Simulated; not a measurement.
# NaO+ (triplet): correlated methods under varied settings at distance O1–Na2 = 8.513 Å

Aim: run NaO+ (triplet) at one geometry under a spread of methods and options, and see what each costs and gives.

The runs use an electronic-structure code, Gaussian basis; the settings change from run to run.

79 further runs of the same task are left out: 65 for a known fault of the program, 11 that didn't finish, 3 set aside as unsound or not needed. Runs told in other sessions of the task aren't counted.

### Step 1. The system

The geometry derives from a PBE0/def2-TZVP stationary point (not a proven minimum). One bond is set to the value named and the two fragments are kept rigid.

2 atoms, charge 1, spin multiplicity 3.

Atoms are counted from 1 here; the program's logs count them from 0.

No contacts short enough for the rule that draws bonds.

### Step 2. MP2 on ROHF/def2-SVPD

The input, in.yaml:

```yaml
crystal:
  periodic: [false, false, false]
  atoms:
    - {symbol: O, position_ang: [0.000000, 0.000000, 0.000000]}
    - {symbol: Na, position_ang: [0.000000, 0.000000, 8.513000]}
basis:
  gaussian: {orbitals: def2-SVPD}
total_charge: 1
magnetization: {spin_polarized: false, initial_magnetization: 2}
correlation: {method: mp2, electrons: outside_noble_gas}
```

On the command line:

```
$ dft run in.yaml --threads 1 --pin off --events-out ev --progress --plain --max-ram 2393MiB
```

Log:

```text
Functional definition: HF
  name "HF"
  cite "Fock, Z. Phys. 61, 126 (1930) doi:10.1007/BF01340294"
  parent pbe
  exchange = exact_x
  correlation = 0
380 factors; integrals over basis functions are off by at most 1.7e-4 eV
mean field evaluation 1: about -6429.5624 eV, gradient 2.5e1 eV
mean field evaluation 2: about -6429.6184 eV, gradient 2.4e1 eV
mean field evaluation 4: about -6430.8948 eV, gradient 1.8e0 eV
mean field evaluation 8: about -6430.9171 eV, gradient 3.3e-1 eV
mean field evaluation 16: about -6430.9189 eV, gradient 2.1e-6 eV
mean field evaluation 32: about -6430.9284 eV, gradient 2.1e-3 eV
mean field evaluation 64: about -6430.9238 eV, gradient 3.2e-2 eV
mean field -6430.92844201 eV, -236.3322612042 hartree, gradient 3.7e-9 eV, S^2 2.000000; 7 other end points of the search recorded, 0 dependent functions left out
mean field evaluation 96: about -6431.0732 eV, gradient 6.5e-1 eV
mean field evaluation 128: about -6431.0846 eV, gradient 3.0e-2 eV
6 core orbitals not correlated: weight in the atoms' cores, before any rotation towards them, 1.000 or more for the frozen orbitals, at most 0.000 for the correlated occupied ones
reference -6430.92844201 eV, -236.3322612042 hartree; 4, 2 occupied and 31, 33 virtual orbitals, 380 factors
second order -2.96290432 eV of doubles, -0.10598953 eV of singles
Total energy: -6433.99733586 eV, -236.4450409728 hartree
```

Wall time 0.75 s (1 thread of Intel Xeon at 2.60GHz, shared host).

### Step 3. CCSD on UHF/6-31++G**

The input, in.yaml:

```yaml
crystal:
  periodic: [false, false, false]
  atoms:
    - {symbol: O, position_ang: [0.000000, 0.000000, 0.000000]}
    - {symbol: Na, position_ang: [0.000000, 0.000000, 8.513000]}
basis:
  gaussian: {orbitals: "6-31++G**"}
total_charge: 1
magnetization: {spin_polarized: true, initial_magnetization: 2}
correlation: {method: ccsd, electrons: outside_noble_gas}
scf: {lower_state_search: full}
```

Launched as before.

Log (excerpt; [...] marks lines left out):

```text
Functional definition: HF
  name "HF"
  cite "Fock, Z. Phys. 61, 126 (1930) doi:10.1007/BF01340294"
  parent pbe
[...]
356 factors; integrals over basis functions are off by at most 3.7e-4 eV
[...]
mean field -6434.03221153 eV, -236.4463226299 hartree, gradient 1.1e-6 eV, S^2 2.008267; 8 other end points of the search recorded, 0 dependent functions left out
determinant -6434.03221153 eV, -236.4463226299 hartree, with singles and doubles -6437.10859533 eV, -236.5593776496 hartree
determinant -6434.02248624 eV, -236.4459652321 hartree, with singles and doubles -6437.09854561 eV, -236.5590083292 hartree
determinant -6434.03221153 eV, -236.4463226299 hartree, with singles and doubles -6437.15506398 eV, -236.5610853409 hartree
determinant -6434.02248624 eV, -236.4459652321 hartree, with singles and doubles -6437.14497759 eV, -236.5607146727 hartree
6 core orbitals not correlated: weight in the atoms' cores, before any rotation towards them, 1.000 or more for the frozen orbitals, at most 0.000 for the correlated occupied ones
reference -6434.03221153 eV, -236.4463226299 hartree; 4, 2 occupied and 32, 34 virtual orbitals, 356 factors
second order -2.68146619 eV of doubles, -0.00000000 eV of singles
cycle   1  -3.12285098 eV  change    1.5e-6 eV  update   3.3e-6
Total energy: -6437.15506251 eV, -236.5610852868 hartree
```

Wall time 1.3 s (1 thread of Intel Xeon at 2.60GHz, shared host).

From the report: ⟨S²⟩ of the determinant 2.008 (pure triplet: 2.00); correlation -3.1229 eV; T1 0.010; largest double amplitude 0.04.

### Step 4. MP2 on ROHF/cc-pVDZ

The input, in.yaml:

```yaml
crystal:
  periodic: [false, false, false]
  atoms:
    - {symbol: O, position_ang: [0.000000, 0.000000, 0.000000]}
    - {symbol: Na, position_ang: [0.000000, 0.000000, 8.513000]}
basis:
  gaussian: {orbitals: cc-pVDZ}
total_charge: 1
magnetization: {spin_polarized: false, initial_magnetization: 2}
correlation: {method: mp2, electrons: valence}
scf: {lower_state_search: full}
output: {forces: true}
```

Same command.

Log (excerpt; [...] marks lines left out):

```text
Functional definition: HF
  name "HF"
  cite "Fock, Z. Phys. 61, 126 (1930) doi:10.1007/BF01340294"
  parent pbe
[...]
294 factors; integrals over basis functions are off by at most 8.4e-5 eV
[...]
mean field -6434.37194663 eV, -236.4588076646 hartree, gradient 1.8e-6 eV, S^2 2.000000; 11 other end points of the search recorded, 0 dependent functions left out
[...]
2 core orbitals not correlated: weight in the atoms' cores, before any rotation towards them, 1.000 or more for the frozen orbitals, at most 0.000 for the correlated occupied ones
reference -6434.37194663 eV, -236.4588076646 hartree; 8, 6 occupied and 22, 24 virtual orbitals, 294 factors
second order -2.83267415 eV of doubles, -0.09125157 eV of singles
[...]
Total energy: -6437.29587235 eV, -236.5662599530 hartree
Atom 0 at     0.000000     0.000000     0.000000 Å, force    -0.000000     0.000000     0.003048 eV/Å
Atom 1 at     0.000000     0.000000     8.513000 Å, force     0.000000    -0.000000    -0.003048 eV/Å
Dipole moment:    -0.000000     0.000000     3.581417 e Å
```

It took 0.6 s on 1 thread of Intel Xeon at 2.60GHz, shared host.

### Step 5. CCSDT(Q)/B/6-31G

The input, in.yaml:

```yaml
crystal:
  periodic: [false, false, false]
  atoms:
    - {symbol: O, position_ang: [0.000000, 0.000000, 0.000000]}
    - {symbol: Na, position_ang: [0.000000, 0.000000, 8.513000]}
basis:
  gaussian: {orbitals: 6-31G}
total_charge: 1
magnetization: {spin_polarized: false, initial_magnetization: 2}
hamiltonian: {xc: {name: PBE}}
correlation: {method: ccsdt_q_b, electrons: all}
```

Same command.

Log (excerpt; [...] marks lines left out):

```text
Functional definition: PBE
  name "PBE"
  cite "Perdew, Burke & Ernzerhof, Phys. Rev. Lett. 77, 3865 (1996) doi:10.1103/PhysRevLett.77.3865"
  parent pbe
[...]
340 factors; integrals over basis functions are off by at most 4.9e-8 eV
[...]
mean field -6447.01744631 eV, -236.9235212065 hartree, gradient 8.7e-7 eV, S^2 2.000000; 5 other end points of the search recorded, 0 dependent functions left out
[...]
reference -6433.73805184 eV, -236.4355124609 hartree; 10, 8 occupied and 12, 14 virtual orbitals, 340 factors
second order -1.43222583 eV of doubles, -0.08876832 eV of singles
cycle   1  -1.68460941 eV  change   -1.6e-1 eV  update   2.5e-2
[...]
cycle  12  -1.75974904 eV  change   -1.6e-6 eV  update   1.6e-6
perturbative correction -0.00053720 eV, -0.0000197418 hartree
Total energy: -6435.49833808 eV, -236.5002017871 hartree
```

Wall time 14 s (1 thread of Intel Xeon at 2.60GHz, shared host); peak memory 0.35 GiB.

From the report: correlation -1.7603 eV; T1 0.008; largest double amplitude 0.06. The orbitals are Kohn-Sham ones, so correlation energy and T1 don't compare with those on Hartree-Fock orbitals.

### Step 6. CCSD(T) on UHF/pcseg-2

The input, in.yaml:

```yaml
crystal:
  periodic: [false, false, false]
  atoms:
    - {symbol: O, position_ang: [0.000000, 0.000000, 0.000000]}
    - {symbol: Na, position_ang: [0.000000, 0.000000, 8.513000]}
basis:
  gaussian: {orbitals: pcseg-2}
total_charge: 1
magnetization: {spin_polarized: true, initial_magnetization: 2}
correlation: {method: ccsd_t, electrons: outside_noble_gas}
accuracy: high
```

Launched as before.

Log (excerpt; [...] marks lines left out):

```text
Functional definition: HF
  name "HF"
  cite "Fock, Z. Phys. 61, 126 (1930) doi:10.1007/BF01340294"
  parent pbe
[...]
561 factors; integrals over basis functions are off by at most 4.1e-9 eV
[...]
mean field -6434.87530698 eV, -236.4773058164 hartree, gradient 5.8e-9 eV, S^2 2.008532; 8 other end points of the search recorded, 0 dependent functions left out
determinant -6434.87530698 eV, -236.4773058164 hartree, with singles and doubles -6439.09281257 eV, -236.6322962882 hartree
determinant -6434.86593760 eV, -236.4769614980 hartree, with singles and doubles -6439.08346286 eV, -236.6319526927 hartree
determinant -6434.87530698 eV, -236.4773058164 hartree, with singles and doubles -6439.08634668 eV, -236.6320586709 hartree
determinant -6434.86593760 eV, -236.4769614980 hartree, with singles and doubles -6439.07697706 eV, -236.6317143438 hartree
6 core orbitals not correlated: weight in the atoms' cores, before any rotation towards them, 1.000 or more for the frozen orbitals, at most 0.000 for the correlated occupied ones
reference -6434.87530698 eV, -236.4773058164 hartree; 4, 2 occupied and 39, 41 virtual orbitals, 561 factors
second order -3.75465923 eV of doubles, -0.00000000 eV of singles
cycle   1  -4.21104101 eV  change   -1.3e-6 eV  update   2.2e-6
[...]
cycle  13  -4.21104294 eV  change   3.8e-11 eV  update  4.7e-10
perturbative correction -0.07537082 eV, -0.0027698264 hartree
Total energy: -6439.16172074 eV, -236.6348286164 hartree
```

Wall time 3 s (1 thread of Intel Xeon at 2.60GHz, shared host).

From the report: ⟨S²⟩ of the determinant 2.009 (pure triplet: 2.00); correlation -4.2864 eV; T1 0.007; largest double amplitude 0.03.

### Step 7. BCCD(T)/aug-cc-pVDZ

The input, in.yaml:

```yaml
crystal:
  periodic: [false, false, false]
  atoms:
    - {symbol: O, position_ang: [0.000000, 0.000000, 0.000000]}
    - {symbol: Na, position_ang: [0.000000, 0.000000, 8.513000]}
basis:
  gaussian: {orbitals: aug-cc-pVDZ}
total_charge: 1
magnetization: {spin_polarized: false, initial_magnetization: 2}
hamiltonian: {xc: {name: r2SCAN}}
correlation: {method: bccd_t, electrons: outside_noble_gas}
```

Launched as before.

Log (excerpt; [...] marks lines left out):

```text
Functional definition: r2SCAN
  name "r2SCAN"
  cite "Furness, Kaplan, Ning, Perdew & Sun, J. Phys. Chem. Lett. 11, 8208 (2020) doi:10.1021/acs.jpclett.0c02405"
  cite "Furness, Kaplan, Ning, Perdew & Sun, J. Phys. Chem. Lett. 11, 9248 (2020) doi:10.1021/acs.jpclett.0c03077"
  parent r2scan
[...]
472 factors; integrals over basis functions are off by at most 2.4e-4 eV
[...]
mean field -6451.59094539 eV, -237.0915941978 hartree, gradient 2.4e-8 eV, S^2 2.000000; 2 other end points of the search recorded, 0 dependent functions left out
[...]
6 core orbitals not correlated: weight in the atoms' cores, before any rotation towards them, 1.000 or more for the frozen orbitals, at most 0.000 for the correlated occupied ones
reference -6434.41609325 eV, -236.4604300232 hartree; 4, 2 occupied and 40, 42 virtual orbitals, 472 factors
second order -3.07490317 eV of doubles, -0.12578370 eV of singles
cycle   1  -3.54505396 eV  change   -3.4e-1 eV  update   3.3e-2
[...]
cycle  10  -3.63895720 eV  change    5.7e-7 eV  update   5.4e-6
perturbative correction -0.05330671 eV, -0.0019589853 hartree
Total energy: -6438.10835716 eV, -236.5961182191 hartree
```

Run time: 11 s. Hardware: 1 thread of Intel Xeon at 2.60GHz, shared host.

From the report: correlation -3.6923 eV; largest double amplitude 0.04.

### Step 8. BCCD on ROHF/cc-pVDZ

The input, in.yaml:

```yaml
crystal:
  periodic: [false, false, false]
  atoms:
    - {symbol: O, position_ang: [0.000000, 0.000000, 0.000000]}
    - {symbol: Na, position_ang: [0.000000, 0.000000, 8.513000]}
basis:
  gaussian: {orbitals: cc-pVDZ}
total_charge: 1
magnetization: {spin_polarized: false, initial_magnetization: 2}
correlation: {method: bccd, electrons: all}
output: {forces: true}
```

Launched as before.

Log (excerpt; [...] marks lines left out):

```text
Functional definition: HF
  name "HF"
  cite "Fock, Z. Phys. 61, 126 (1930) doi:10.1007/BF01340294"
  parent pbe
[...]
294 factors; integrals over basis functions are off by at most 8.4e-5 eV
[...]
mean field -6434.37194663 eV, -236.4588076646 hartree, gradient 1.8e-6 eV, S^2 2.000000; 8 other end points of the search recorded, 0 dependent functions left out
[...]
determinant -6434.37194663 eV, -236.4588076646 hartree, with singles and doubles -6437.73419876 eV, -236.5823681513 hartree
determinant -6434.36348159 eV, -236.4584965803 hartree, with singles and doubles -6437.72556138 eV, -236.5820507335 hartree
determinant -6434.37194663 eV, -236.4588076646 hartree, with singles and doubles -6437.74762025 eV, -236.5828613820 hartree
determinant -6434.36348159 eV, -236.4584965803 hartree, with singles and doubles -6437.73896649 eV, -236.5825433622 hartree
reference -6434.37194663 eV, -236.4588076646 hartree; 10, 8 occupied and 22, 24 virtual orbitals, 294 factors
second order -2.88092440 eV of doubles, -0.09283425 eV of singles
cycle   1  -3.37618906 eV  change   -5.2e-4 eV  update   1.4e-3
[...]
cycle  14  -3.37570000 eV  change   -5.5e-9 eV  update   3.2e-9
[...]
the multipliers restart with 30 DIIS vectors
[...]
Total energy: -6437.74764663 eV, -236.5828623516 hartree
Atom 0 at     0.000000     0.000000     0.000000 Å, force     0.000000    -0.000000     0.003112 eV/Å
Atom 1 at     0.000000     0.000000     8.513000 Å, force    -0.000000     0.000000    -0.003112 eV/Å
Dipole moment:    -0.000000     0.000000     3.581367 e Å
```

Wall time 24 s (1 thread of Intel Xeon at 2.60GHz, shared host).

From the report: correlation -3.3757 eV; largest double amplitude 0.05.

### Step 9. CCSDT(Q) on ROHF/def2-SVP

Changes to in.yaml since step 8:

```diff
@@ -6,6 +6,6 @@
 basis:
-  gaussian: {orbitals: cc-pVDZ}
+  gaussian: {orbitals: def2-SVP}
 total_charge: 1
 magnetization: {spin_polarized: false, initial_magnetization: 2}
-correlation: {method: bccd, electrons: all}
+correlation: {method: ccsdt_q, electrons: outside_noble_gas}
 output: {forces: true}
```

The command is unchanged.

Log (excerpt; [...] marks lines left out):

```text
Functional definition: HF
  name "HF"
  cite "Fock, Z. Phys. 61, 126 (1930) doi:10.1007/BF01340294"
  parent pbe
[...]
361 factors; integrals over basis functions are off by at most 4.2e-8 eV
[...]
mean field -6430.83190419 eV, -236.3287135047 hartree, gradient 1.9e-9 eV, S^2 2.000000; 8 other end points of the search recorded, 0 dependent functions left out
[...]
determinant -6430.83190419 eV, -236.3287135047 hartree, with singles and doubles -6434.12351809 eV, -236.4496780843 hartree
determinant -6430.82379169 eV, -236.3284153758 hartree, with singles and doubles -6434.11532152 eV, -236.4493768657 hartree
determinant -6430.83190419 eV, -236.3287135047 hartree, with singles and doubles -6434.13778486 eV, -236.4502023784 hartree
determinant -6430.82379169 eV, -236.3284153758 hartree, with singles and doubles -6434.12959095 eV, -236.4499012578 hartree
6 core orbitals not correlated: weight in the atoms' cores, before any rotation towards them, 1.000 or more for the frozen orbitals, at most 0.000 for the correlated occupied ones
reference -6430.83190419 eV, -236.3287135047 hartree; 4, 2 occupied and 19, 21 virtual orbitals, 361 factors
second order -2.79317792 eV of doubles, -0.09680395 eV of singles
cycle   1  -3.23044724 eV  change   -3.4e-1 eV  update   2.5e-2
[...]
cycle  22  -3.33279058 eV  change   6.7e-10 eV  update   3.3e-9
perturbative correction -0.00164550 eV, -0.0000604709 hartree
[...]
the multipliers restart with 30 DIIS vectors
Total energy: -6434.16634028 eV, -236.4512517706 hartree
Atom 0 at     0.000000     0.000000     0.000000 Å, force    -0.000000    -0.000000     0.002161 eV/Å
Atom 1 at     0.000000     0.000000     8.513000 Å, force     0.000000     0.000000    -0.002161 eV/Å
Dipole moment:     0.000000     0.000000     3.581401 e Å
```

Run time: 63 s. Hardware: 1 thread of Intel Xeon at 2.60GHz, shared host.

From the report: correlation -3.3344 eV; T1 0.012; largest double amplitude 0.05.

### Step 10. All runs side by side

```
                                   level         correlated  functions  energy (eV)    time
                   MP2 on ROHF/def2-SVPD  outside noble gas         41   -6433.9973  0.75 s
                   CCSD on UHF/6-31++G**  outside noble gas         42   -6437.1551   1.3 s
                     MP2 on ROHF/cc-pVDZ            valence         32   -6437.2959   0.6 s
      CCSDT(Q)/B/6-31G (on PBE orbitals)                all         22   -6435.4983    14 s
                  CCSD(T) on UHF/pcseg-2  outside noble gas         49   -6439.1617     3 s
BCCD(T)/aug-cc-pVDZ (on r2SCAN orbitals)  outside noble gas         50   -6438.1084    11 s
                    BCCD on ROHF/cc-pVDZ                all         32   -6437.7476    24 s
               CCSDT(Q) on ROHF/def2-SVP  outside noble gas         29   -6434.1663    63 s
```

### Step 11. Summary of results

```
quantity                            value
    runs                                8
quickest       MP2 on ROHF/cc-pVDZ, 0.6 s
 slowest  CCSDT(Q) on ROHF/def2-SVP, 63 s
```

What this shows: Total energies in different bases, with other cores or another treatment of relativity can't be set against each other. CCSDT(Q) on ROHF/def2-SVP took 105 times as long as MP2 on ROHF/cc-pVDZ; the jobs differ in more than the method.
